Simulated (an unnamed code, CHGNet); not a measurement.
## Ladder of methods for the enthalpy of formation of B20 (FeSi-type) FeSi

Reference value: -0.400 ± 0.02 eV/atom (measured, 298 K, copied from a table, unchecked, no zero-point or thermal correction; as tabulated in Wang et al. (2021), doi:10.1038/s41598-021-94550-5).

Task: Put these levels in order of the enthalpy of formation that they give for B20 (FeSi-type) FeSi, smallest first: CHGNet 0.3.0, HSE06 (unnamed code), LDA (unnamed code), PBE (unnamed code), PBE-D4 (unnamed code).

Result: LDA (-0.707 eV/atom), PBE-D4 (-0.644 eV/atom), CHGNet 0.3.0 (-0.568 eV/atom), PBE (-0.511 eV/atom), HSE06 (-0.021 eV/atom)

Differences against the reference: CHGNet 0.3.0 -0.168 eV/atom, LDA -0.307 eV/atom, PBE -0.111 eV/atom, PBE-D4 -0.244 eV/atom, HSE06 +0.379 eV/atom.

The measured value isn't corrected to a static lattice, so vibrations enter the comparison.  CHGNet 0.3.0: the energies of CHGNet 0.3.0 can hold anion corrections fitted to measured formation enthalpies. Each level is taken at its own relaxed cell. In the PBE, LDA and HSE06 runs, FeSi was given no magnetic moments, while bcc Fe was ferromagnetic. Under HSE06 a magnetic state of FeSi may lie lower, which would make its enthalpy of formation more negative. Cutoffs and k meshes differ between the levels. The unnamed code's density-functional and Hartree–Fock values are scalar-relativistic unless marked +SOC, with PAW data made under PBE.

Machine-learned potentials (CHGNet 0.3.0) are trained on DFT data: a solid inside that data is no test of them.

Differences are worked out from the printed values.
